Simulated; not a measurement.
**Property card for Ti$_{5}$Si$_{3}$**

Ti5Si3:
```
CELL_PARAMETERS angstrom
      7.34515     0.00000     0.00000
     -3.67257     6.36108     0.00000
      0.00000     0.00000     5.01760
ATOMIC_POSITIONS crystal
  Ti 0.33333 0.66667 0.00000
  Ti 0.66667 0.33333 0.50000
  Ti 0.66667 0.33333 0.00000
  Ti 0.33333 0.66667 0.50000
  Si 0.60786 0.00000 0.25000
  Si 0.60786 0.60786 0.75000
  Si 0.00000 0.60786 0.25000
  Si 0.39214 0.00000 0.75000
  Si 0.39214 0.39214 0.25000
  Si 0.00000 0.39214 0.75000
  Ti 0.24933 0.00000 0.25000
  Ti 0.24933 0.24933 0.75000
  Ti 0.00000 0.24933 0.25000
  Ti 0.75067 0.00000 0.75000
  Ti 0.75067 0.75067 0.25000
  Ti 0.00000 0.75067 0.75000
```

Space group P6_3/mcm (No. 193); conventional cell a = 7.3451 Å, b = 7.3451 Å, c = 5.0176 Å, α = 90.00°, β = 90.00°, γ = 120.00°.

Method: LDA in a plane-wave PAW code. Geometry: relaxed at this level of theory. Other levels are named where they apply.

**Cell and energy**

| Item | Result |
|---|---|
| Volume per atom | 14.65 Å³ |
| Density | 4.58 g/cm³ |
| Formation energy from the elements (no fitted shifts) | -0.83 eV/atom |

**Electronic structure**

| Quantity | Result |
|---|---|
| Electronic character | metallic (no gap) |
| Density of states at the Fermi level | 0.51 states/eV per atom (mean over ±0.08 eV) |

**Mechanics**

| Item | Result |
|---|---|
| Bulk modulus (Birch–Murnaghan fit) | 155 GPa |
| Pressure derivative B′ | 4.0 |
| Elastic constants (relaxed ions, GPa) | C11 = 307, C12 = 130, C13 = 63.5, C33 = 292, C44 = 98.8 |
| Mechanical stability | stable (all eigenvalues of C positive) |
| Hill bulk and shear moduli | 157 and 99.6 GPa |
| Young's modulus | 246 GPa |
| Poisson's ratio | 0.24 |
| Debye temperature from the elastic constants | 629 K |

Measured values beside these (the calculation is for a static lattice, so differences also hold thermal and zero-point effects unless the basis says static lattice):

| quantity | measured | LDA | basis and source |
|---|---|---|---|
| ΔH_f (eV/atom) | -0.76 | -0.83 | room temperature; 298 K; as given in Amanda Wang, Ryan Kingsbury, Matthew McDermott et al., Scientific Reports (2021), doi:10.1038/s41598-021-94550-5 |

The workflow started from an entry of the Crystallography Open Database (COD). Whether it is the stable phase at ambient conditions was not checked. Symmetry was held in the LDA relaxation; its stability against distortions is not shown here. No spin polarisation was allowed. As this level gives no gap, shear constants depend on the k-mesh and smearing (Fermi–Dirac, 0.1 eV here). On the denser mesh and wider smearing of the elastic run this cell carries a stress of 0.3 GPa. The references are the lowest solids computed at this level, not always the standard phases.

Potentials: the later of the program's two PAW sets.
